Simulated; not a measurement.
Antiferromagnetic (type II) rock-salt NiO, treated with PBE+U (PAW).

Numerical settings: plane-wave cutoff 930 eV, 14×14×14 k mesh, U_eff Ni 6.2 eV, spin-polarised with opposed moments, scalar-relativistic PAW data made under PBE.

Computed at the level's own relaxed cell.

```
NiO
1.0
    4.25011     2.12337     2.12337
    2.12337     4.25011     2.12337
    2.12337     2.12337     4.25011
Ni O
2 2
Cartesian
  0.00000   0.00000   0.00000
  4.24843   4.24843   4.24843
  2.12421   2.12421   2.12421
  6.37264   6.37264   6.37264
```

Q: Give the elastic tensor (Voigt notation, GPa, ions relaxed, in the Cartesian axes of the cell as printed).

A: 
```
  323.8   109.2   109.2    -0.4    -0.5    -0.5
  109.2   323.8   109.2    -0.5    -0.4    -0.5
  109.2   109.2   323.8    -0.5    -0.5    -0.4
   -0.4    -0.5    -0.5    86.1    -0.1    -0.1
   -0.5    -0.4    -0.5    -0.1    86.1    -0.1
   -0.5    -0.5    -0.4    -0.1    -0.1    86.1
```

Measured, for comparison: elastic constant C11 271 GPa (298 K, not corrected to a static lattice, measurements of NiO scatter widely, our sources range from 224 to 345; as tabulated in Pitike et al. (2020), arXiv:2004.06613); elastic constant C12 125 GPa (298 K, not corrected to a static lattice, measurements of NiO scatter widely, our sources range from 97.0 to 141; as tabulated in Pitike et al. (2020), arXiv:2004.06613); elastic constant C44 105 GPa (298 K, not corrected to a static lattice, measurements of NiO scatter widely, our sources range from 40.0 to 110; as tabulated in Pitike et al. (2020), arXiv:2004.06613). Computed (rounded) less measured: elastic constant C11 not scored (sources differ), elastic constant C12 not scored (sources differ), elastic constant C44 not scored (sources differ).

The computed numbers hold no vibrational or temperature effects.
